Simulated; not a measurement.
# SiH2 (singlet): correlated methods under varied settings at distance Si1–H2 = 1.850 Å

Aim: run SiH2 (singlet) at one geometry under a spread of methods and options, and see what each costs and gives.

The runs use an electronic-structure code, Gaussian basis; the settings change from run to run.

15 further runs of the same task are left out: 2 for a mislabelled method, 8 that didn't finish, 5 set aside as unsound or not needed.

**1. The system**

The geometry derives from a PBE0/def2-TZVP stationary point (not a proven minimum). One bond is set to the value named and the two fragments are kept rigid.

3 atoms, charge 0, spin multiplicity 1.

Atoms are counted from 1 here; the program's logs count them from 0.

Bond lengths: Si1–H3 1.526 Å.

**2. MP2 on UHF/def2-mTZVP**

in.yaml reads:

```yaml
crystal:
  periodic: [false, false, false]
  atoms:
    - {symbol: Si, position_ang: [0.000000, -0.079078, 0.007763]}
    - {symbol: H, position_ang: [0.000000, 1.215228, -1.314081]}
    - {symbol: H, position_ang: [0.000000, 0.988226, 1.097775]}
basis:
  gaussian: {orbitals: def2-mTZVP}
magnetization: {spin_polarized: true, initial_magnetization: 0}
correlation: {method: mp2, electrons: valence}
output: {forces: true}
```

On the command line:

```console
> dft run in.yaml --threads 1 --pin off --events-out ev --progress --plain --max-ram 2393MiB
```

The program printed:

```text
Functional definition: HF
  name "HF"
  cite "Fock, Z. Phys. 61, 126 (1930) doi:10.1007/BF01340294"
  parent pbe
  exchange = exact_x
  correlation = 0
255 factors; integrals over basis functions are off by at most 7.8e-4 eV
mean field evaluation 1: about -7890.7745 eV, gradient 5.2e0 eV
mean field evaluation 2: about -7890.7746 eV, gradient 5.2e0 eV
mean field evaluation 4: about -7891.1174 eV, gradient 4.3e-1 eV
mean field evaluation 8: about -7891.1206 eV, gradient 4.1e-7 eV
mean field evaluation 16: about -7891.1576 eV, gradient 3.8e-5 eV
mean field -7891.15759411 eV, -289.9946927648 hartree, gradient 1.8e-6 eV, S^2 0.258119; 4 other end points of the search recorded, 0 dependent functions left out
5 core orbitals not correlated: weight in the atoms' cores, before any rotation towards them, 1.000 or more for the frozen orbitals, at most 0.000 for the correlated occupied ones
reference -7891.15759411 eV, -289.9946927648 hartree; 3, 3 occupied and 20, 20 virtual orbitals, 255 factors
second order -1.76906066 eV of doubles, -0.00000000 eV of singles
the calculation of the forces begins
mean field evaluation 32: about -7891.1576 eV, gradient 1.8e-6 eV
Total energy: -7892.92665477 eV, -290.0597045449 hartree
Atom 0 at     0.000000    -0.079078     0.007763 Å, force    -0.000000     1.854164    -1.737541 eV/Å
Atom 1 at     0.000000     1.215228    -1.314081 Å, force    -0.000000    -1.784102     1.883033 eV/Å
Atom 2 at     0.000000     0.988226     1.097775 Å, force     0.000000    -0.070062    -0.145492 eV/Å
Dipole moment:     0.000000    -0.044460     0.141326 e Å
```

It took 0.24 s on 1 thread of Arm Neoverse V1, shared host.

From the report: ⟨S²⟩ of the determinant 0.258 (pure singlet: 0.00).

**3. MP2 on RHF/cc-pVDZ**

Edit in.yaml of step 2 so:

```diff
@@ -7,5 +7,6 @@
 basis:
-  gaussian: {orbitals: def2-mTZVP}
-magnetization: {spin_polarized: true, initial_magnetization: 0}
+  gaussian: {orbitals: cc-pVDZ}
+magnetization: {spin_polarized: false}
 correlation: {method: mp2, electrons: valence}
+accuracy: high
 output: {forces: true}
```

Launched as before.

The program printed, cut to the lines that bear on the results:

```text
Functional definition: HF
  name "HF"
  cite "Fock, Z. Phys. 61, 126 (1930) doi:10.1007/BF01340294"
  parent pbe
[...]
551 factors; integrals over basis functions are off by at most 3.7e-9 eV
[...]
mean field -7891.23494499 eV, -289.9975353573 hartree, gradient 9.0e-8 eV, S^2 0.000000; 0 other end points of the search recorded, 0 dependent functions left out; unrestricted orbitals would lower it
[...]
5 core orbitals not correlated: weight in the atoms' cores, before any rotation towards them, 1.000 or more for the frozen orbitals, at most 0.000 for the correlated occupied ones
reference -7891.23494499 eV, -289.9975353573 hartree; 3, 3 occupied and 20, 20 virtual orbitals, 551 factors
second order -2.42731080 eV of doubles, -0.00000000 eV of singles
[...]
Total energy: -7893.66225579 eV, -290.0867373840 hartree
Atom 0 at     0.000000    -0.079078     0.007763 Å, force     0.000000     1.855495    -1.919351 eV/Å
Atom 1 at     0.000000     1.215228    -1.314081 Å, force     0.000000    -1.869356     1.927625 eV/Å
Atom 2 at     0.000000     0.988226     1.097775 Å, force    -0.000000     0.013861    -0.008274 eV/Å
Dipole moment:     0.000000    -0.074221     0.131100 e Å
```

Wall time 0.42 s (1 thread of Arm Neoverse V1, shared host).

**4. CCSD/cc-pVDZ**

in.yaml reads:

```yaml
crystal:
  periodic: [false, false, false]
  atoms:
    - {symbol: Si, position_ang: [0.000000, -0.079078, 0.007763]}
    - {symbol: H, position_ang: [0.000000, 1.215228, -1.314081]}
    - {symbol: H, position_ang: [0.000000, 0.988226, 1.097775]}
basis:
  gaussian: {orbitals: cc-pVDZ, point_charges: [{charge: 1.00, position_ang: [4.329, 0.463, 0.187]}]}
magnetization: {spin_polarized: true, initial_magnetization: 0}
hamiltonian: {xc: {name: PBE0}}
correlation: {method: ccsd, electrons: outside_noble_gas}
scf: {lower_state_search: light}
```

The command is unchanged.

The program printed, cut to the lines that bear on the results:

```text
Functional definition: PBE0
  name "PBE0"
  cite "Adamo & Barone, J. Chem. Phys. 110, 6158 (1999) doi:10.1063/1.478522"
  cite "Perdew, Burke & Ernzerhof, Phys. Rev. Lett. 77, 3865 (1996) doi:10.1103/PhysRevLett.77.3865"
  parent pbe
[...]
272 factors; integrals over basis functions are off by at most 1.3e-3 eV
[...]
mean field -7903.71450545 eV, -290.4561507451 hartree, gradient 4.7e-7 eV, S^2 0.054018; 3 other end points of the search recorded, 0 dependent functions left out
5 core orbitals not correlated: weight in the atoms' cores, before any rotation towards them, 1.000 or more for the frozen orbitals, at most 0.000 for the correlated occupied ones
reference -7890.95919970 eV, -289.9874019047 hartree; 3, 3 occupied and 20, 20 virtual orbitals, 272 factors
second order -2.51689629 eV of doubles, -0.09661016 eV of singles
cycle   1  -3.10042918 eV  change   -4.9e-1 eV  update   6.3e-2
[...]
cycle  14  -3.36459209 eV  change   -5.6e-6 eV  update   3.8e-6
Total energy: -7894.32379179 eV, -290.1110483833 hartree
```

It took 1.7 s on 1 thread of Arm Neoverse V1, shared host.

From the report: ⟨S²⟩ of the determinant 0.054 (pure singlet: 0.00); correlation -3.3646 eV; T1 0.040; largest double amplitude 0.10. The orbitals are Kohn-Sham ones, so correlation energy and T1 don't compare with those on Hartree-Fock orbitals.

**5. HF/def2-SVPD**

in.yaml reads:

```yaml
crystal:
  periodic: [false, false, false]
  atoms:
    - {symbol: Si, position_ang: [0.000000, -0.079078, 0.007763]}
    - {symbol: H, position_ang: [0.000000, 1.215228, -1.314081]}
    - {symbol: H, position_ang: [0.000000, 0.988226, 1.097775]}
basis:
  gaussian: {orbitals: def2-SVPD, point_charges: [{charge: 0.50, position_ang: [4.809, 0.277, -0.827]}]}
magnetization: {spin_polarized: false}
hamiltonian: {xc: hf}
output: {forces: true, orbitals: {seedname: orbitals}}
```

Launched as before.

The program printed, cut to the lines that bear on the results:

```text
Functional definition: HF
  name "HF"
  cite "Fock, Z. Phys. 61, 126 (1930) doi:10.1007/BF01340294"
  parent pbe
[...]
390 factors; integrals over basis functions are off by at most 1.3e-3 eV
[...]
mean field -7888.66728127 eV, -289.9031754560 hartree, gradient 1.4e-5 eV, S^2 0.000000; 0 other end points of the search recorded, 0 dependent functions left out
[...]
reference -7888.66728127 eV, -289.9031754560 hartree; 8, 8 occupied and 32, 32 virtual orbitals, 390 factors
Total energy: -7888.66728127 eV, -289.9031754560 hartree
Atom 0 at     0.000000    -0.079078     0.007763 Å, force    -0.030426     2.169137    -1.853284 eV/Å
Atom 1 at     0.000000     1.215228    -1.314081 Å, force     0.034035    -1.998087     1.997202 eV/Å
Atom 2 at     0.000000     0.988226     1.097775 Å, force    -0.027167    -0.175926    -0.124316 eV/Å
Dipole moment:    -0.091907    -0.070742     0.165279 e Å
```

Wall time 0.18 s (1 thread of Arm Neoverse V1, shared host).

**6. NEVPT4(SD)(6,6)/cc-pVDZ**

in.yaml reads:

```yaml
crystal:
  periodic: [false, false, false]
  atoms:
    - {symbol: Si, position_ang: [0.000000, -0.079078, 0.007763]}
    - {symbol: H, position_ang: [0.000000, 1.215228, -1.314081]}
    - {symbol: H, position_ang: [0.000000, 0.988226, 1.097775]}
basis:
  gaussian: {orbitals: cc-pVDZ}
correlation: {method: fic_nevpt4_sd, electrons: outside_noble_gas, active_space: {window: {electrons: 6, orbitals: 6}}}
```

Launched as before.

The program printed:

```text
Functional definition: HF
  name "HF"
  cite "Fock, Z. Phys. 61, 126 (1930) doi:10.1007/BF01340294"
  parent pbe
  exchange = exact_x
  correlation = 0
272 factors; integrals over basis functions are off by at most 1.2e-3 eV
mean field evaluation 1: about -7890.8937 eV, gradient 7.3e0 eV
mean field evaluation 2: about -7890.8947 eV, gradient 7.3e0 eV
mean field evaluation 4: about -7891.2326 eV, gradient 5.1e-1 eV
mean field evaluation 8: about -7891.2349 eV, gradient 1.8e-4 eV
mean field -7891.23493071 eV, -289.9975348323 hartree, gradient 1.9e-6 eV, S^2 0.000000; 0 other end points of the search recorded, 0 dependent functions left out; unrestricted orbitals would lower it
reference -7891.23493071 eV, -289.9975348323 hartree; 8, 8 occupied and 20, 20 virtual orbitals, 272 factors
state -7892.75600897 eV, -290.0534334275 hartree
state -7892.75600897 eV, -290.0534334275 hartree; corrected -7894.47447593 eV, -290.1165859233 hartree
Total energy: -7894.47447593 eV, -290.1165859233 hartree
```

It took 0.63 s on 1 thread of Arm Neoverse V1, shared host.

From the report: 200 determinants; active occupations 1.98, 1.95, 1.91, 0.08, 0.05, 0.02.

**7. CCSD(T) on UHF/STO-3G**

in.yaml reads:

```yaml
crystal:
  periodic: [false, false, false]
  atoms:
    - {symbol: Si, position_ang: [0.000000, -0.079078, 0.007763]}
    - {symbol: H, position_ang: [0.000000, 1.215228, -1.314081]}
    - {symbol: H, position_ang: [0.000000, 0.988226, 1.097775]}
basis:
  gaussian: {orbitals: STO-3G}
magnetization: {spin_polarized: true, initial_magnetization: 0}
correlation: {method: ccsd_t, electrons: all, diis_vectors: 12}
scf: {lower_state_search: off}
```

Same command.

The program printed, cut to the lines that bear on the results:

```text
Functional definition: HF
  name "HF"
  cite "Fock, Z. Phys. 61, 126 (1930) doi:10.1007/BF01340294"
  parent pbe
[...]
116 factors; integrals over basis functions are off by at most 1.4e-5 eV
[...]
mean field -7799.22381740 eV, -286.6161887858 hartree, gradient 1.7e-6 eV, S^2 0.000000; 0 other end points of the search recorded, 0 dependent functions left out
reference -7799.22381740 eV, -286.6161887858 hartree; 8, 8 occupied and 3, 3 virtual orbitals, 116 factors
second order -1.20887284 eV of doubles, -0.00000000 eV of singles
cycle   1  -1.61294090 eV  change   -4.0e-1 eV  update   6.8e-2
[...]
cycle   9  -1.91040349 eV  change   -7.6e-7 eV  update   2.1e-6
perturbative correction -0.00721913 eV, -0.0002652981 hartree
Total energy: -7801.14144002 eV, -286.6866601173 hartree
Checks for a lower state left out: stability, starts, cluster_reference, orbital_swaps, neighbouring_geometries, increment
```

Run time: 0.24 s. Hardware: 1 thread of Arm Neoverse V1, shared host.

From the report: ⟨S²⟩ of the determinant 0.000 (pure singlet: 0.00); correlation -1.9176 eV; T1 0.008; largest double amplitude 0.13.

**8. BCCD on RHF/STO-3G**

in.yaml reads:

```yaml
crystal:
  periodic: [false, false, false]
  atoms:
    - {symbol: Si, position_ang: [0.000000, -0.079078, 0.007763]}
    - {symbol: H, position_ang: [0.000000, 1.215228, -1.314081]}
    - {symbol: H, position_ang: [0.000000, 0.988226, 1.097775]}
basis:
  gaussian: {orbitals: STO-3G, point_charges: [{charge: -1.00, position_ang: [4.785, -0.616, -0.011]}]}
magnetization: {spin_polarized: false}
correlation: {method: bccd, electrons: all, diis_vectors: 1}
accuracy: high
```

The command is unchanged.

The program printed, cut to the lines that bear on the results:

```text
Functional definition: HF
  name "HF"
  cite "Fock, Z. Phys. 61, 126 (1930) doi:10.1007/BF01340294"
  parent pbe
[...]
162 factors; integrals over basis functions are off by at most 8.2e-9 eV
[...]
mean field -7799.38717570 eV, -286.6221920924 hartree, gradient 1.6e-8 eV, S^2 0.000000; 1 other end points of the search recorded, 0 dependent functions left out; unrestricted orbitals would lower it
[...]
reference -7799.38717570 eV, -286.6221920924 hartree; 8, 8 occupied and 3, 3 virtual orbitals, 162 factors
second order -1.20154430 eV of doubles, -0.00000000 eV of singles
cycle   1  -1.60640050 eV  change   -4.0e-1 eV  update   6.8e-2
[...]
cycle  27  -1.89450781 eV  change  -4.1e-10 eV  update   1.1e-9
Total energy: -7801.28168350 eV, -286.6918139701 hartree
```

Wall time 0.15 s (1 thread of Arm Neoverse V1, shared host).

From the report: correlation -1.8945 eV; largest double amplitude 0.12.

**9. CISD/cc-pVDZ**

in.yaml reads:

```yaml
crystal:
  periodic: [false, false, false]
  atoms:
    - {symbol: Si, position_ang: [0.000000, -0.079078, 0.007763]}
    - {symbol: H, position_ang: [0.000000, 1.215228, -1.314081]}
    - {symbol: H, position_ang: [0.000000, 0.988226, 1.097775]}
basis:
  gaussian: {orbitals: cc-pVDZ}
correlation: {active_space: {ras: {orbitals: [3, 0, 20], electrons: 6, max_holes: 2, max_particles: 2}, fixed_orbitals: true}}
accuracy: high
```

Same command.

The program printed:

```text
Functional definition: HF
  name "HF"
  cite "Fock, Z. Phys. 61, 126 (1930) doi:10.1007/BF01340294"
  parent pbe
  exchange = exact_x
  correlation = 0
551 factors; integrals over basis functions are off by at most 3.7e-9 eV
mean field evaluation 1: about -7890.8916 eV, gradient 7.3e0 eV
mean field evaluation 2: about -7890.8930 eV, gradient 7.3e0 eV
mean field evaluation 4: about -7891.2329 eV, gradient 5.2e-1 eV
mean field evaluation 8: about -7891.2349 eV, gradient 3.2e-4 eV
mean field -7891.23494499 eV, -289.9975353573 hartree, gradient 9.0e-8 eV, S^2 0.000000; 0 other end points of the search recorded, 0 dependent functions left out
reference -7891.23494499 eV, -289.9975353573 hartree; 8, 8 occupied and 20, 20 virtual orbitals, 551 factors
state -7894.32957382 eV, -290.1112608692 hartree
Total energy: -7894.32957382 eV, -290.1112608692 hartree
```

Run time: 0.48 s. Hardware: 1 thread of Arm Neoverse V1, shared host.

From the report: 2,809 determinants.

**10. BCCD(T)/6-31G**

in.yaml reads:

```yaml
crystal:
  periodic: [false, false, false]
  atoms:
    - {symbol: Si, position_ang: [0.000000, -0.079078, 0.007763]}
    - {symbol: H, position_ang: [0.000000, 1.215228, -1.314081]}
    - {symbol: H, position_ang: [0.000000, 0.988226, 1.097775]}
basis:
  gaussian: {orbitals: 6-31G, point_charges: [{charge: 0.50, position_ang: [2.570, 0.145, 0.804]}]}
magnetization: {spin_polarized: true, initial_magnetization: 0}
hamiltonian: {xc: {name: PBE0}}
correlation: {method: bccd_t, electrons: outside_noble_gas}
```

Same command.

The program printed, cut to the lines that bear on the results:

```text
Functional definition: PBE0
  name "PBE0"
  cite "Adamo & Barone, J. Chem. Phys. 110, 6158 (1999) doi:10.1063/1.478522"
  cite "Perdew, Burke & Ernzerhof, Phys. Rev. Lett. 77, 3865 (1996) doi:10.1103/PhysRevLett.77.3865"
  parent pbe
[...]
204 factors; integrals over basis functions are off by at most 2.1e-4 eV
[...]
mean field -7902.55266735 eV, -290.4134539824 hartree, gradient 5.7e-6 eV, S^2 0.177357; 3 other end points of the search recorded, 0 dependent functions left out
5 core orbitals not correlated: weight in the atoms' cores, before any rotation towards them, 1.000 or more for the frozen orbitals, at most 0.000 for the correlated occupied ones
reference -7889.58949488 eV, -289.9370661809 hartree; 3, 3 occupied and 9, 9 virtual orbitals, 204 factors
second order -1.29736252 eV of doubles, -0.08441334 eV of singles
cycle   1  -1.72433924 eV  change   -3.5e-1 eV  update   5.9e-2
[...]
cycle  17  -1.98929553 eV  change    2.6e-7 eV  update   3.4e-6
perturbative correction -0.01903808 eV, -0.0006996364 hartree
Total energy: -7891.59782849 eV, -290.0108710797 hartree
```

Run time: 0.93 s. Hardware: 1 thread of Arm Neoverse V1, shared host.

From the report: ⟨S²⟩ of the determinant 0.177 (pure singlet: 0.00); correlation -2.0083 eV; largest double amplitude 0.10.

**11. All runs side by side**

Where basis and cores are those of an earlier FCI/cc-pVDZ run (-7894.5782 eV), and the state is the same kind, the miss against it is given.

```tsv
level	correlated	functions	energy (eV)	from FCI (meV)	time
MP2 on UHF/def2-mTZVP	valence	28	-7892.9267		0.24 s
MP2 on RHF/cc-pVDZ	valence	28	-7893.6623	915.9	0.42 s
CCSD/cc-pVDZ (beside a point charge, on PBE0 orbitals)	outside noble gas	28	-7894.3238		1.7 s
HF/def2-SVPD (beside a point charge)		40	-7888.6673		0.18 s
NEVPT4(SD)(6,6)/cc-pVDZ	outside noble gas	28	-7894.4745	103.7	0.63 s
CCSD(T) on UHF/STO-3G	all	11	-7801.1414		0.24 s
BCCD on RHF/STO-3G (beside a point charge)	all	11	-7801.2817		0.15 s
CISD/cc-pVDZ	outside noble gas	28	-7894.3296	248.6	0.48 s
BCCD(T)/6-31G (beside a point charge, on PBE0 orbitals)	outside noble gas	17	-7891.5978		0.93 s
```

**12. What came out**

```
quantity                                                          value
    runs                                                              9
quickest             BCCD on RHF/STO-3G (beside a point charge), 0.15 s
 slowest  CCSD/cc-pVDZ (beside a point charge, on PBE0 orbitals), 1.7 s
```

Total energies in different bases, with other cores or another treatment of relativity can't be set against each other. CCSD/cc-pVDZ (beside a point charge, on PBE0 orbitals) took 11 times as long as BCCD on RHF/STO-3G (beside a point charge); the jobs differ in more than the method. Among the correlated runs with a miss given, it spans +104 to +916 meV.
